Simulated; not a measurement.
**NaC+ (singlet): correlated methods under varied settings**

Aim: run NaC+ (singlet) at one geometry under a spread of methods and options, and see what each costs and gives.

Method: the settings change from run to run; program: unnamed code, Gaussian basis.

30 further runs of the same task are left out: 13 for a known fault of the program, 4 that didn't finish, 13 set aside as unsound or not needed.

### 1 The geometry

The geometry is a PBE0/def2-TZVP stationary point (not a proven minimum) of the parent state, kept for this charge and spin.

2 atoms, charge 1, spin multiplicity 1.

Atoms are counted from 1 here; the program's logs count them from 0.

Bond lengths: C1–Na2 2.281 Å.

### 2 HF/aug-cc-pVDZ

File in.yaml:

```yaml
crystal:
  periodic: [false, false, false]
  atoms:
    - {symbol: C, position_ang: [0.000000, 0.000000, 0.000000]}
    - {symbol: Na, position_ang: [0.000000, 0.000000, 2.280800]}
basis:
  gaussian: {orbitals: aug-cc-pVDZ}
total_charge: 1
magnetization: {spin_polarized: false}
hamiltonian: {xc: hf}
output: {forces: true, orbitals: {seedname: orbitals}}
```

Command:

```console
dft run in.yaml --threads 1 --pin off --events-out ev --progress --plain --max-ram 2393MiB
```

Output:

```text
Functional definition: HF
  name "HF"
  cite "Fock, Z. Phys. 61, 126 (1930) doi:10.1007/BF01340294"
  parent pbe
  exchange = exact_x
  correlation = 0
493 factors; integrals over basis functions are off by at most 4.6e-4 eV
mean field evaluation 1: about -5422.3647 eV, gradient 1.1e1 eV
mean field evaluation 2: about -5422.3649 eV, gradient 1.1e1 eV
mean field evaluation 4: about -5422.7354 eV, gradient 2.7e-1 eV
mean field evaluation 8: about -5422.7358 eV, gradient 2.1e-5 eV
mean field evaluation 16: about -5422.5961 eV, gradient 1.0e0 eV
mean field evaluation 32: about -5421.9783 eV, gradient 3.5e-4 eV
mean field -5422.73583500 eV, -199.2818662740 hartree, gradient 2.1e-5 eV, S^2 0.000000; 3 other end points of the search recorded, 0 dependent functions left out
the calculation of the forces begins
reference -5422.73583500 eV, -199.2818662740 hartree; 8, 8 occupied and 42, 42 virtual orbitals, 493 factors
Total energy: -5422.73583500 eV, -199.2818662740 hartree
Atom 0 at     0.000000     0.000000     0.000000 Å, force    -0.000000     0.000000    -1.844286 eV/Å
Atom 1 at     0.000000     0.000000     2.280800 Å, force     0.000000    -0.000000     1.844286 eV/Å
Dipole moment:    -0.000000    -0.000000     0.628537 e Å
```

Wall time 0.48 s (1 thread of Arm Neoverse V1, shared host).

### 3 MRCISD+Q(2,3)/6-31G

File in.yaml:

```yaml
crystal:
  periodic: [false, false, false]
  atoms:
    - {symbol: C, position_ang: [0.000000, 0.000000, 0.000000]}
    - {symbol: Na, position_ang: [0.000000, 0.000000, 2.280800]}
basis:
  gaussian: {orbitals: 6-31G}
total_charge: 1
correlation: {method: fic_mrcisd_q, electrons: outside_noble_gas, active_space: {window: {electrons: 2, orbitals: 3}, states: [{multiplicity: 1, weights: [1, 1, 1]}], root: 0}}
```

The command is unchanged.

Output:

```text
Functional definition: HF
  name "HF"
  cite "Fock, Z. Phys. 61, 126 (1930) doi:10.1007/BF01340294"
  parent pbe
  exchange = exact_x
  correlation = 0
447 factors; integrals over basis functions are off by at most 2.0e-7 eV
mean field evaluation 1: about -5421.9471 eV, gradient 8.3e0 eV
mean field evaluation 2: about -5421.9569 eV, gradient 8.2e0 eV
mean field evaluation 4: about -5422.1826 eV, gradient 1.9e-1 eV
mean field evaluation 8: about -5422.1829 eV, gradient 1.1e-4 eV
mean field evaluation 16: about -5421.4501 eV, gradient 3.8e-4 eV
mean field evaluation 32: about -5421.4524 eV, gradient 1.2e-1 eV
mean field -5422.18293038 eV, -199.2615474039 hartree, gradient 2.9e-6 eV, S^2 0.000000; 7 other end points of the search recorded, 0 dependent functions left out; unrestricted orbitals would lower it
reference -5422.18293038 eV, -199.2615474039 hartree; 8, 8 occupied and 14, 14 virtual orbitals, 447 factors
state -5422.79755387 eV, -199.2841344004 hartree
state -5422.60081798 eV, -199.2769044900 hartree
state -5422.60081798 eV, -199.2769044900 hartree
contracted CI cycle   1: correlation 0.00000000 eV, 0.0000000000 hartree, residual 6.75e0 eV
contracted CI cycle   2: correlation -1.01838859 eV, -0.0374250903 hartree, residual 1.94e0 eV
contracted CI cycle   3: correlation -1.13239646 eV, -0.0416148022 hartree, residual 7.64e-1 eV
contracted CI cycle   4: correlation -1.14786478 eV, -0.0421832526 hartree, residual 2.08e-1 eV
contracted CI cycle   5: correlation -1.14890444 eV, -0.0422214593 hartree, residual 5.93e-2 eV
contracted CI cycle   6: correlation -1.14898753 eV, -0.0422245128 hartree, residual 1.48e-2 eV
contracted CI cycle   7: correlation -1.14899346 eV, -0.0422247310 hartree, residual 4.98e-3 eV
contracted CI cycle   8: correlation -1.14899412 eV, -0.0422247550 hartree, residual 1.61e-3 eV
contracted CI cycle   9: correlation -1.14899419 eV, -0.0422247577 hartree, residual 5.29e-4 eV
state -5422.79755387 eV, -199.2841344004 hartree; corrected -5423.98927876 eV, -199.3279294826 hartree
contracted CI cycle   1: correlation 0.00000000 eV, 0.0000000000 hartree, residual 6.68e0 eV
contracted CI cycle   2: correlation -0.99118444 eV, -0.0364253562 hartree, residual 1.87e0 eV
contracted CI cycle   3: correlation -1.09790253 eV, -0.0403471736 hartree, residual 6.90e-1 eV
contracted CI cycle   4: correlation -1.11065947 eV, -0.0408159826 hartree, residual 1.93e-1 eV
contracted CI cycle   5: correlation -1.11155825 eV, -0.0408490122 hartree, residual 5.43e-2 eV
contracted CI cycle   6: correlation -1.11162474 eV, -0.0408514556 hartree, residual 1.40e-2 eV
contracted CI cycle   7: correlation -1.11162975 eV, -0.0408516397 hartree, residual 4.26e-3 eV
contracted CI cycle   8: correlation -1.11163024 eV, -0.0408516580 hartree, residual 1.35e-3 eV
contracted CI cycle   9: correlation -1.11163029 eV, -0.0408516598 hartree, residual 4.30e-4 eV
contracted CI cycle   1: correlation 0.00000000 eV, 0.0000000000 hartree, residual 6.68e0 eV
contracted CI cycle   2: correlation -0.99118444 eV, -0.0364253562 hartree, residual 1.87e0 eV
contracted CI cycle   3: correlation -1.09790253 eV, -0.0403471736 hartree, residual 6.90e-1 eV
contracted CI cycle   4: correlation -1.11065947 eV, -0.0408159826 hartree, residual 1.93e-1 eV
contracted CI cycle   5: correlation -1.11155825 eV, -0.0408490122 hartree, residual 5.43e-2 eV
contracted CI cycle   6: correlation -1.11162474 eV, -0.0408514556 hartree, residual 1.40e-2 eV
contracted CI cycle   7: correlation -1.11162975 eV, -0.0408516397 hartree, residual 4.26e-3 eV
contracted CI cycle   8: correlation -1.11163024 eV, -0.0408516580 hartree, residual 1.35e-3 eV
contracted CI cycle   9: correlation -1.11163029 eV, -0.0408516598 hartree, residual 4.30e-4 eV
state -5422.60081798 eV, -199.2769044900 hartree; corrected -5423.75145852 eV, -199.3191897498 hartree
state -5422.60081798 eV, -199.2769044900 hartree; corrected -5423.75145852 eV, -199.3191897498 hartree
Total energy: -5423.98927876 eV, -199.3279294826 hartree
```

Run time: 0.57 s. Hardware: 1 thread of Arm Neoverse V1, shared host.

From the report: 3 determinants; active occupations (of the averaged states) 1.18, 0.41, 0.41.

### 4 BCCD on RHF/def2-SVP

File in.yaml:

```yaml
crystal:
  periodic: [false, false, false]
  atoms:
    - {symbol: C, position_ang: [0.000000, 0.000000, 0.000000]}
    - {symbol: Na, position_ang: [0.000000, 0.000000, 2.280800]}
basis:
  gaussian: {orbitals: def2-SVP}
total_charge: 1
magnetization: {spin_polarized: false}
hamiltonian: {pseudopotentials: {relativity: scalar}}
correlation: {method: bccd, electrons: outside_noble_gas}
```

Same command.

Output:

```text
Functional definition: HF
  name "HF"
  cite "Fock, Z. Phys. 61, 126 (1930) doi:10.1007/BF01340294"
  parent pbe
  exchange = exact_x
  correlation = 0
279 factors; integrals over basis functions are off by at most 5.3e-4 eV
mean field evaluation 1: about -5425.2801 eV, gradient 8.6e0 eV
mean field evaluation 2: about -5425.2897 eV, gradient 8.6e0 eV
mean field evaluation 4: about -5425.5502 eV, gradient 2.3e-1 eV
mean field evaluation 8: about -5425.5500 eV, gradient 3.4e-7 eV
mean field evaluation 16: about -5424.8830 eV, gradient 7.4e-2 eV
mean field evaluation 32: about -5425.1928 eV, gradient 2.8e0 eV
mean field evaluation 64: about -5424.8828 eV, gradient 7.0e-3 eV
mean field -5425.55002557 eV, -199.3852858698 hartree, gradient 5.0e-6 eV, S^2 0.000000; 7 other end points of the search recorded, 0 dependent functions left out; unrestricted orbitals would lower it
mean field evaluation 96: about -5425.5396 eV, gradient 1.3e1 eV
determinant -5425.55002557 eV, -199.3852858698 hartree, with singles and doubles -5428.18895661 eV, -199.4822647967 hartree
determinant -5424.88283961 eV, -199.3607672379 hartree, with singles and doubles -5427.58364762 eV, -199.4600201016 hartree
unrestricted determinant -5427.06271670 eV, -199.4408762434 hartree, S^2 1.0012
6 core orbitals not correlated: weight in the atoms' cores, before any rotation towards them, 1.000 or more for the frozen orbitals, at most 0.000 for the correlated occupied ones
reference -5425.55002557 eV, -199.3852858698 hartree; 2, 2 occupied and 21, 21 virtual orbitals, 279 factors
second order -1.77168364 eV of doubles, -0.00000000 eV of singles
cycle   1  -2.60327906 eV  change   -2.7e-2 eV  update   2.5e-2
cycle   2  -2.61132638 eV  change   -8.0e-3 eV  update   1.2e-2
cycle   3  -2.62295946 eV  change   -1.2e-2 eV  update   8.6e-3
cycle   4  -2.63481132 eV  change   -1.2e-2 eV  update   6.5e-3
cycle   5  -2.64981551 eV  change   -1.5e-2 eV  update   4.8e-3
cycle   6  -2.65973802 eV  change   -9.9e-3 eV  update   2.7e-3
cycle   7  -2.66255418 eV  change   -2.8e-3 eV  update   1.3e-3
cycle   8  -2.66314887 eV  change   -5.9e-4 eV  update   7.1e-4
cycle   9  -2.66334609 eV  change   -2.0e-4 eV  update   5.5e-4
cycle  10  -2.66336094 eV  change   -1.5e-5 eV  update   4.8e-4
cycle  11  -2.66307186 eV  change    2.9e-4 eV  update   3.6e-4
cycle  12  -2.66286331 eV  change    2.1e-4 eV  update   1.5e-4
cycle  13  -2.66282625 eV  change    3.7e-5 eV  update   3.7e-5
cycle  14  -2.66281818 eV  change    8.1e-6 eV  update   1.4e-5
cycle  15  -2.66281608 eV  change    2.1e-6 eV  update   5.4e-6
cycle  16  -2.66281270 eV  change    3.4e-6 eV  update   3.0e-6
cycle  17  -2.66280878 eV  change    3.9e-6 eV  update   2.2e-6
cycle  18  -2.66280443 eV  change    4.3e-6 eV  update   1.5e-6
cycle  19  -2.66280133 eV  change    3.1e-6 eV  update   9.0e-7
cycle  20  -2.66280052 eV  change    8.2e-7 eV  update   4.6e-7
Total energy: -5428.21282609 eV, -199.4831419839 hartree
Relativity: scalar
```

Run time: 0.42 s. Hardware: 1 thread of Arm Neoverse V1, shared host.

From the report: correlation -2.6628 eV; largest double amplitude 0.22.

### 5 BCCD(T) on UHF/6-31G

File in.yaml:

```yaml
crystal:
  periodic: [false, false, false]
  atoms:
    - {symbol: C, position_ang: [0.000000, 0.000000, 0.000000]}
    - {symbol: Na, position_ang: [0.000000, 0.000000, 2.280800]}
basis:
  gaussian: {orbitals: 6-31G}
total_charge: 1
magnetization: {spin_polarized: true, initial_magnetization: 0}
correlation: {method: bccd_t, electrons: all}
accuracy: high
```

The command is unchanged.

Output:

```text
Functional definition: HF
  name "HF"
  cite "Fock, Z. Phys. 61, 126 (1930) doi:10.1007/BF01340294"
  parent pbe
  exchange = exact_x
  correlation = 0
443 factors; integrals over basis functions are off by at most 3.5e-9 eV
mean field evaluation 1: about -5421.9471 eV, gradient 5.8e0 eV
mean field evaluation 2: about -5421.9569 eV, gradient 5.8e0 eV
mean field evaluation 4: about -5422.1826 eV, gradient 1.4e-1 eV
mean field evaluation 8: about -5422.1829 eV, gradient 5.9e-5 eV
mean field evaluation 16: about -5422.4321 eV, gradient 1.6e0 eV
mean field evaluation 32: about -5422.1827 eV, gradient 1.3e-1 eV
mean field evaluation 64: about -5421.5939 eV, gradient 9.6e0 eV
mean field evaluation 96: about -5423.0407 eV, gradient 8.8e-2 eV
mean field evaluation 128: about -5423.4669 eV, gradient 2.5e-1 eV
mean field evaluation 160: about -5423.4722 eV, gradient 2.7e-1 eV
mean field evaluation 192: about -5423.4405 eV, gradient 1.7e-3 eV
mean field evaluation 224: about -5423.4405 eV, gradient 1.2e-6 eV
mean field evaluation 256: about -5416.1259 eV, gradient 1.2e-2 eV
mean field evaluation 288: about -5421.4506 eV, gradient 1.3e-1 eV
mean field evaluation 320: about -5423.4743 eV, gradient 3.7e-3 eV
mean field evaluation 352: about -5419.6583 eV, gradient 1.2e1 eV
mean field evaluation 384: about -5421.4525 eV, gradient 1.7e-1 eV
mean field evaluation 416: about -5423.4405 eV, gradient 1.2e-3 eV
mean field evaluation 448: about -5412.6936 eV, gradient 1.2e1 eV
mean field evaluation 480: about -5423.4405 eV, gradient 6.4e-4 eV
mean field evaluation 512: about -5423.4405 eV, gradient 3.2e-4 eV
mean field evaluation 544: about -5421.2402 eV, gradient 2.8e0 eV
mean field evaluation 576: about -5421.9061 eV, gradient 8.0e0 eV
mean field evaluation 608: about -5422.6937 eV, gradient 6.9e0 eV
mean field evaluation 640: about -5423.4403 eV, gradient 2.4e-1 eV
mean field evaluation 672: about -5420.8089 eV, gradient 9.4e0 eV
mean field evaluation 704: about -5422.1829 eV, gradient 3.6e-4 eV
mean field evaluation 736: about -5412.2881 eV, gradient 1.9e-2 eV
mean field evaluation 768: about -5416.3829 eV, gradient 9.5e-1 eV
mean field -5423.47431920 eV, -199.3090050678 hartree, gradient 2.9e-8 eV, S^2 0.986842; 20 other end points of the search recorded, 0 dependent functions left out
determinant -5423.47431920 eV, -199.3090050678 hartree, with singles and doubles -5425.01571297 eV, -199.3656502441 hartree
determinant -5423.44050340 eV, -199.3077623599 hartree, with singles and doubles -5425.21616082 eV, -199.3730165667 hartree
determinant -5423.04049750 eV, -199.2930624141 hartree, with singles and doubles -5424.85227711 eV, -199.3596440870 hartree
determinant -5423.47431920 eV, -199.3090050678 hartree, with singles and doubles -5425.23168452 eV, -199.3735870521 hartree
determinant -5423.44050340 eV, -199.3077623599 hartree, with singles and doubles -5425.23144279 eV, -199.3735781687 hartree
determinant -5423.04049750 eV, -199.2930624141 hartree, with singles and doubles -5424.82675235 eV, -199.3587060692 hartree
reference -5423.47431920 eV, -199.3090050678 hartree; 8, 8 occupied and 14, 14 virtual orbitals, 443 factors
second order -0.77913893 eV of doubles, -0.00000000 eV of singles
cycle   1  -1.75046950 eV  change    6.9e-3 eV  update   2.7e-2
cycle   2  -1.75807122 eV  change   -7.6e-3 eV  update   1.0e-2
cycle   3  -1.76282448 eV  change   -4.8e-3 eV  update   5.0e-3
cycle   4  -1.76581973 eV  change   -3.0e-3 eV  update   2.8e-3
cycle   5  -1.76572851 eV  change    9.1e-5 eV  update   1.1e-3
cycle   6  -1.76498654 eV  change    7.4e-4 eV  update   7.7e-4
cycle   7  -1.76386514 eV  change    1.1e-3 eV  update   6.3e-4
cycle   8  -1.76205506 eV  change    1.8e-3 eV  update   5.1e-4
cycle   9  -1.76028984 eV  change    1.8e-3 eV  update   3.6e-4
cycle  10  -1.75905963 eV  change    1.2e-3 eV  update   2.3e-4
cycle  11  -1.75843031 eV  change    6.3e-4 eV  update   1.5e-4
cycle  12  -1.75793175 eV  change    5.0e-4 eV  update   1.1e-4
cycle  13  -1.75755292 eV  change    3.8e-4 eV  update   7.8e-5
cycle  14  -1.75734884 eV  change    2.0e-4 eV  update   4.2e-5
cycle  15  -1.75729427 eV  change    5.5e-5 eV  update   1.6e-5
cycle  16  -1.75728040 eV  change    1.4e-5 eV  update   6.3e-6
cycle  17  -1.75727630 eV  change    4.1e-6 eV  update   2.9e-6
cycle  18  -1.75727472 eV  change    1.6e-6 eV  update   1.8e-6
cycle  19  -1.75727437 eV  change    3.5e-7 eV  update   1.2e-6
cycle  20  -1.75727344 eV  change    9.3e-7 eV  update   9.0e-7
cycle  21  -1.75727423 eV  change   -7.9e-7 eV  update   7.3e-7
cycle  22  -1.75727607 eV  change   -1.8e-6 eV  update   6.5e-7
cycle  23  -1.75727742 eV  change   -1.4e-6 eV  update   4.8e-7
cycle  24  -1.75727823 eV  change   -8.2e-7 eV  update   3.0e-7
cycle  25  -1.75727836 eV  change   -1.3e-7 eV  update   1.7e-7
cycle  26  -1.75727900 eV  change   -6.4e-7 eV  update   1.8e-7
cycle  27  -1.75727916 eV  change   -1.6e-7 eV  update   2.2e-7
cycle  28  -1.75727990 eV  change   -7.4e-7 eV  update   1.8e-7
cycle  29  -1.75728032 eV  change   -4.2e-7 eV  update   1.2e-7
cycle  30  -1.75728064 eV  change   -3.2e-7 eV  update   8.8e-8
cycle  31  -1.75728105 eV  change   -4.1e-7 eV  update   6.6e-8
cycle  32  -1.75728127 eV  change   -2.2e-7 eV  update   3.5e-8
cycle  33  -1.75728140 eV  change   -1.3e-7 eV  update   1.9e-8
cycle  34  -1.75728146 eV  change   -6.3e-8 eV  update   1.0e-8
cycle  35  -1.75728146 eV  change    2.9e-9 eV  update   3.2e-9
cycle  36  -1.75728146 eV  change    2.5e-9 eV  update   1.4e-9
cycle  37  -1.75728146 eV  change    2.5e-9 eV  update  7.5e-10
cycle  38  -1.75728146 eV  change  -1.3e-11 eV  update  4.5e-10
perturbative correction -0.15577861 eV, -0.0057247583 hartree
WARN: the results are in doubt because among natural orbitals full CI differs from the method by +1.395 eV
Total energy: -5425.38737927 eV, -199.3793087286 hartree
In doubt: among natural orbitals full CI differs from the method by +1.395 eV
```

Wall time 3.6 s (1 thread of Arm Neoverse V1, shared host).

From the report: ⟨S²⟩ of the determinant 0.987 (pure singlet: 0.00); correlation -1.9131 eV; largest double amplitude 0.32. The determinant is far from a pure spin state, so its energy mixes those of several spin states (harmless only where they are near-degenerate, as at dissociation). The program marks this result as in doubt; its last lines say why.

### 6 BCCD(T)/aug-cc-pVDZ

File in.yaml:

```yaml
crystal:
  periodic: [false, false, false]
  atoms:
    - {symbol: C, position_ang: [0.000000, 0.000000, 0.000000]}
    - {symbol: Na, position_ang: [0.000000, 0.000000, 2.280800]}
basis:
  gaussian: {orbitals: aug-cc-pVDZ}
total_charge: 1
magnetization: {spin_polarized: true, initial_magnetization: 0}
hamiltonian: {xc: {name: r2SCAN}}
correlation: {method: bccd_t, electrons: valence}
```

The command is unchanged.

Output:

```text
Functional definition: r2SCAN
  name "r2SCAN"
  cite "Furness, Kaplan, Ning, Perdew & Sun, J. Phys. Chem. Lett. 11, 8208 (2020) doi:10.1021/acs.jpclett.0c02405"
  cite "Furness, Kaplan, Ning, Perdew & Sun, J. Phys. Chem. Lett. 11, 9248 (2020) doi:10.1021/acs.jpclett.0c03077"
  parent r2scan
  parameter k0 = 0.174
  parameter k1 = 0.065
  parameter a1 = 4.9479
  exchange = r2scan_x(k0 = k0, k1 = k1, a1 = a1)
  correlation = r2scan_c
493 factors; integrals over basis functions are off by at most 4.6e-4 eV
mean field evaluation 1: about -5435.1978 eV, gradient 1.6e1 eV
mean field evaluation 2: about -5435.1990 eV, gradient 1.6e1 eV
mean field evaluation 4: about -5437.2065 eV, gradient 8.8e-1 eV
mean field evaluation 8: about -5437.2116 eV, gradient 1.2e-3 eV
mean field evaluation 16: about -5437.2116 eV, gradient 1.2e-6 eV
mean field evaluation 32: about -5438.6586 eV, gradient 2.2e-6 eV
mean field evaluation 64: about -5438.2513 eV, gradient 3.8e-4 eV
mean field evaluation 96: about -5438.2513 eV, gradient 3.0e-3 eV
mean field evaluation 128: about -5438.6543 eV, gradient 2.3e-1 eV
mean field evaluation 160: about -5438.2589 eV, gradient 5.3e0 eV
mean field evaluation 192: about -5438.5075 eV, gradient 4.7e0 eV
mean field evaluation 224: about -5438.3232 eV, gradient 1.2e0 eV
mean field -5438.65861739 eV, -199.8670177337 hartree, gradient 2.6e-7 eV, S^2 0.999269; 19 other end points of the search recorded, 0 dependent functions left out
2 core orbitals not correlated: weight in the atoms' cores, before any rotation towards them, 1.000 or more for the frozen orbitals, at most 0.000 for the correlated occupied ones
reference -5424.16224241 eV, -199.3342857794 hartree; 6, 6 occupied and 42, 42 virtual orbitals, 493 factors
second order -1.46111284 eV of doubles, -0.04118407 eV of singles
cycle   1  -1.87779758 eV  change   -3.8e-1 eV  update   5.3e-2
cycle   2  -2.10737629 eV  change   -2.3e-1 eV  update   3.0e-2
cycle   3  -2.14542149 eV  change   -3.8e-2 eV  update   1.9e-2
cycle   4  -2.18309676 eV  change   -3.8e-2 eV  update   1.7e-2
cycle   5  -2.27695451 eV  change   -9.4e-2 eV  update   1.4e-2
cycle   6  -2.31107942 eV  change   -3.4e-2 eV  update   7.7e-3
cycle   7  -2.32756811 eV  change   -1.6e-2 eV  update   4.7e-3
cycle   8  -2.34004092 eV  change   -1.2e-2 eV  update   3.4e-3
cycle   9  -2.33817962 eV  change    1.9e-3 eV  update   2.0e-3
cycle  10  -2.34268370 eV  change   -4.5e-3 eV  update   1.2e-3
cycle  11  -2.34261700 eV  change    6.7e-5 eV  update   7.2e-4
cycle  12  -2.34320148 eV  change   -5.8e-4 eV  update   4.7e-4
cycle  13  -2.34330032 eV  change   -9.9e-5 eV  update   2.7e-4
cycle  14  -2.34295131 eV  change    3.5e-4 eV  update   1.4e-4
cycle  15  -2.34315652 eV  change   -2.1e-4 eV  update   6.9e-5
cycle  16  -2.34312947 eV  change    2.7e-5 eV  update   2.8e-5
cycle  17  -2.34311847 eV  change    1.1e-5 eV  update   8.3e-6
cycle  18  -2.34311261 eV  change    5.9e-6 eV  update   4.2e-6
perturbative correction -0.18524280 eV, -0.0068075474 hartree
WARN: the results are in doubt because among natural orbitals full CI differs from the method by +1.079 eV
Total energy: -5426.69059782 eV, -199.4272011269 hartree
In doubt: among natural orbitals full CI differs from the method by +1.079 eV
```

It took 53 s on 1 thread of Arm Neoverse V1, shared host.

From the report: ⟨S²⟩ of the determinant 0.999 (pure singlet: 0.00); correlation -2.5284 eV; largest double amplitude 0.18. The determinant is far from a pure spin state, so its energy mixes those of several spin states (harmless only where they are near-degenerate, as at dissociation). The program marks this result as in doubt; its last lines say why.

### 7 The runs in one table

Where basis and cores are those of an earlier FCI/aug-cc-pVDZ run (-5425.6448 eV), and the state is the same kind, the miss against it is given. † marks a result that the program doubts.

| level | correlated | functions | energy (eV) | from FCI (meV) | time |
| --- | --- | --- | --- | --- | --- |
| HF/aug-cc-pVDZ |  | 50 | -5422.7358 | 2909.0 | 0.48 s |
| MRCISD+Q(2,3)/6-31G (lowest root of an average) | outside noble gas | 22 | -5423.9893 |  | 0.57 s |
| BCCD on RHF/def2-SVP (relativity set) | outside noble gas | 29 | -5428.2128 |  | 0.42 s |
| BCCD(T) on UHF/6-31G † | all | 22 | -5425.3874 |  | 3.6 s |
| BCCD(T)/aug-cc-pVDZ (on r2SCAN orbitals) † | valence | 50 | -5426.6906 |  | 53 s |

### 8 Results

| quantity | value |
| --- | --- |
| runs | 5 |
| quickest | BCCD on RHF/def2-SVP (relativity set), 0.42 s |
| slowest | BCCD(T)/aug-cc-pVDZ (on r2SCAN orbitals) †, 53 s |

Total energies in different bases, with other cores or another treatment of relativity can't be set against each other. BCCD(T)/aug-cc-pVDZ (on r2SCAN orbitals) † took 126 times as long as BCCD on RHF/def2-SVP (relativity set); the jobs differ in more than the method. Hartree-Fock, CASSCF and CASCI lack dynamic correlation by design.
